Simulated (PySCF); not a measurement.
# CH5N (methylamine): M06-L/aug-cc-pVDZ

What is the vertical electron affinity of CH5N (methylamine) at M06-L/aug-cc-pVDZ? The job is set up through a Python script.

Program for the calculation: PySCF 2.14.0.

2 further runs of the same task are left out: 2 set aside as unsound or not needed. Runs told in other sessions of the task aren't counted.

**The experiment to reproduce.**

NIST CCCBDB quotes, for the gas: dipole moment 1.31 D.

The results are compared with them further down.

**1. The system as given**

CH5N has 7 atoms, charge 0, and is taken as a singlet. As SMILES, `CN`. The coordinates come from a PBE0-D4/def2-TZVP relaxation.

Bond lengths: C1–N2 1.453 Å, C1–H3 1.100 Å, C1–H4 1.092 Å, C1–H5 1.092 Å, N2–H6 1.012 Å, N2–H7 1.012 Å. Angles: C1–N2–H6 110.6°, C1–N2–H7 110.6°, N2–C1–H3 115.4°, N2–C1–H4 109.4°, N2–C1–H5 109.4°, H6–N2–H7 106.7°, H3–C1–H4 107.7°, H3–C1–H5 107.7°, H4–C1–H5 106.9°.

**2. A single-point energy at M06-L/aug-cc-pVDZ**

calc.py reads:

```python
# CN
from pyscf import gto, dft

mol = gto.M(
    atom=[
    ('C', (-0.473800, -0.138400, -0.281500)),
    ('N', (0.801600, 0.390900, 0.170500)),
    ('H', (-0.984400, -0.806400, 0.427500)),
    ('H', (-0.327200, -0.690700, -1.212500)),
    ('H', (-1.150500, 0.689300, -0.505500)),
    ('H', (1.448000, -0.360600, 0.373500)),
    ('H', (0.686300, 0.915800, 1.027900)),
],
    max_memory=1860,
    verbose=3,
    spin=0,
    basis='aug-cc-pvdz',
)

calc0 = dft.RKS(mol)
calc0.xc = 'm06-l'
calc0.grids.level = 5
calc0.conv_tol = 1e-10
calc0.kernel()
if not calc0.converged:
    calc0 = calc0.newton().run(calc0.mo_coeff, calc0.mo_occ)

etot = calc0.e_tot
print('Final energy', etot)
```

Command:

```
$ OMP_NUM_THREADS=1 python calc.py
```

The log of the run:

```text
converged SCF energy = -95.8535321661168
Final energy -95.85353216611678
```

It took 28 s on 1 thread of Arm Neoverse V1, shared host; peak memory 0.48 GiB.

**3. The doublet anion**

run.py reads:

```python
from pyscf import gto, dft

mol = gto.M(
    atom='''
C   -0.473800  -0.138400  -0.281500
N    0.801600   0.390900   0.170500
H   -0.984400  -0.806400   0.427500
H   -0.327200  -0.690700  -1.212500
H   -1.150500   0.689300  -0.505500
H    1.448000  -0.360600   0.373500
H    0.686300   0.915800   1.027900
''',
    max_memory=1860,
    spin=1,
    charge=-1,
    verbose=4,
    basis='aug-cc-pvdz',
)

mf = dft.UKS(mol)
mf.xc = 'm06-l'
mf.grids.level = 5
mf.conv_tol = 1e-10
mf.kernel()
if not mf.converged:
    mf = mf.newton().run(mf.mo_coeff, mf.mo_occ)

e_tot = mf.e_tot
print(f'total energy: {e_tot:.8f} hartree')
```

Command:

```
$ OMP_NUM_THREADS=1 python run.py
```

The log of the run:

```text
PySCF version 2.14.0

[INPUT] num. atoms = 7
[INPUT] num. electrons = 19
[INPUT] charge = -1
[INPUT] spin (= nelec alpha-beta = 2S) = 1
[INPUT] symmetry False subgroup None
[INPUT] Mole.unit = angstrom
[INPUT] Symbol           X                Y                Z      unit          X                Y                Z       unit  Magmom
[INPUT]  1 C     -0.473800000000  -0.138400000000  -0.281500000000 AA   -0.895352237819  -0.261538095640  -0.531957904065 Bohr   0.0
[INPUT]  2 N      0.801600000000   0.390900000000   0.170500000000 AA    1.514804461451   0.738693942092   0.322198304238 Bohr   0.0
[INPUT]  3 H     -0.984400000000  -0.806400000000   0.427500000000 AA   -1.860246397022  -1.523875146849   0.807857918252 Bohr   0.0
[INPUT]  4 H     -0.327200000000  -0.690700000000  -1.212500000000 AA   -0.618318387958  -1.305233834237  -2.291292926035 Bohr   0.0
[INPUT]  5 H     -1.150500000000   0.689300000000  -0.505500000000 AA   -2.174129906312   1.302588217663  -0.955256555968 Bohr   0.0
[INPUT]  6 H      1.448000000000  -0.360600000000   0.373500000000 AA    2.736323428370  -0.681435240518   0.705812707525 Bohr   0.0
[INPUT]  7 H      0.686300000000   0.915800000000   1.027900000000 AA    1.296919039289   1.730611184877   1.942449483440 Bohr   0.0

nuclear repulsion = 42.140878618108
number of shells = 41
number of NR pGTOs = 125
number of NR cGTOs = 91
basis = aug-cc-pvdz
ecp = {}

******** <class 'pyscf.dft.uks.UKS'> ********
method = UKS
initial guess = minao
damping factor = 0
level_shift factor = 0
DIIS = <class 'pyscf.scf.diis.CDIIS'>
diis_start_cycle = 1
diis_space = 8
diis_damp = 0
SCF conv_tol = 1e-10
SCF conv_tol_grad = None
SCF max_cycles = 50
direct_scf = True
direct_scf_tol = 1e-13
number electrons alpha = 10  beta = 9
XC library pyscf.dft.libxc version 7.0.0
    S. Lehtola, C. Steigemann, M. J.T. Oliveira, and M. A.L. Marques.,  SoftwareX 7, 1–5 (2018)
XC functionals = m06-l
    Y. Zhao and D. G. Truhlar.,  Theor. Chem. Acc. 120, 215 (2008)
radial grids:
    Treutler-Ahlrichs [JCP 102, 346 (1995); DOI:10.1063/1.469408] (M4) radial grids

becke partition: Becke, JCP 88, 2547 (1988); DOI:10.1063/1.454033
pruning grids: <function nwchem_prune>
grids dens level: 5
symmetrized grids: False
atomic radii adjust function: <function treutler_atomic_radii_adjust>
small_rho_cutoff = 0
Set gradient conv threshold to 1e-05
tot grids = 202792
init E= -95.7828656087189
[... the frontier-level lines of each cycle are left out ...]


cycle= 1 E= -95.7368360964059  delta_E= 0.046  |g|= 0.331  |ddm|= 6.71
cycle= 2 E= -95.6279018077377  delta_E= 0.109  |g|= 0.597  |ddm|= 26.8
cycle= 3 E= -95.8118267571963  delta_E= -0.184  |g|= 0.0517  |ddm|= 6.62
cycle= 4 E= -95.814593707535  delta_E= -0.00277  |g|= 0.0336  |ddm|= 5.14
cycle= 5 E= -95.8159344314389  delta_E= -0.00134  |g|= 0.0168  |ddm|= 3.79
cycle= 6 E= -95.8165820034659  delta_E= -0.000648  |g|= 0.00841  |ddm|= 6.28
cycle= 7 E= -95.8166570793827  delta_E= -7.51e-05  |g|= 0.00685  |ddm|= 2.01
cycle= 8 E= -95.8166799559399  delta_E= -2.29e-05  |g|= 0.0052  |ddm|=  3.4
cycle= 9 E= -95.8167204377447  delta_E= -4.05e-05  |g|= 0.00227  |ddm|= 1.58
cycle= 10 E= -95.8167233508521  delta_E= -2.91e-06  |g|= 0.00161  |ddm|= 0.737
cycle= 11 E= -95.8167274031446  delta_E= -4.05e-06  |g|= 0.000704  |ddm|= 0.788
cycle= 12 E= -95.8167280260787  delta_E= -6.23e-07  |g|= 0.00023  |ddm|= 0.114
cycle= 13 E= -95.8167281078263  delta_E= -8.17e-08  |g|= 0.000183  |ddm|= 0.0801
cycle= 14 E= -95.8167281393635  delta_E= -3.15e-08  |g|= 8.89e-05  |ddm|= 0.0146
cycle= 15 E= -95.8167281513279  delta_E= -1.2e-08  |g|= 3.57e-05  |ddm|= 0.0174
cycle= 16 E= -95.8167281524044  delta_E= -1.08e-09  |g|= 3.59e-05  |ddm|= 0.0121
cycle= 17 E= -95.8167281540168  delta_E= -1.61e-09  |g|= 1.6e-05  |ddm|= 0.01
cycle= 18 E= -95.8167281543608  delta_E= -3.44e-10  |g|= 7.83e-06  |ddm|= 0.00583
cycle= 19 E= -95.8167281543649  delta_E= -4.12e-12  |g|= 6.3e-06  |ddm|= 0.00282
Extra cycle  E= -95.8167281538652  delta_E= 5e-10  |g|= 2.04e-05  |ddm|= 0.00622
converged SCF energy = -95.8167281538652  <S^2> = 0.751455  2S+1 = 2.0014545
total energy: -95.81672815 hartree
```

Run time: 94 s. Hardware: 1 thread of Arm Neoverse V1, shared host; peak memory 0.51 GiB.

**4. What came out**

At M06-L/aug-cc-pVDZ:

| quantity | value |
| --- | --- |
| singlet CH5N: total energy | -95.85353 Eh |
| singlet CH5N: dipole moment | 1.26 D |
| singlet CH5N: HOMO energy | -5.60 eV |
| singlet CH5N: LUMO energy | -0.20 eV |
| singlet CH5N: HOMO–LUMO gap | 5.40 eV |
| doublet anion: total energy | -95.81673 Eh |
| doublet anion: HOMO energy (highest over α and β) | 2.04 eV |
| doublet anion: LUMO energy (lowest over α and β) | 2.42 eV |
| doublet anion: ⟨S²⟩ | 0.751 |
| vertical electron affinity (to the doublet anion) | -1.001 eV |

The anion lies 1.00 eV (97 kJ/mol) above the neutral: the electron isn't bound at this level, and such a value depends on the basis. Mulliken charges (singlet CH5N) run from -0.19 on N2 to +0.75 on C1; in a basis this large or diffuse they mean little. At M06-L/aug-cc-pVDZ: The measured dipole moment is 1.31 D (NIST CCCBDB); the computed value is 0.05 D (4 %) too low. Mulliken charges (doublet anion) run from -1.02 on H3 to +3.06 on C1; in a basis this large or diffuse they mean little. The HOMO (doublet anion) lies at positive energy, 2.04 eV, from the functional's self-interaction, a short basis or an electron that isn't bound; only total energies against the neutral tell.
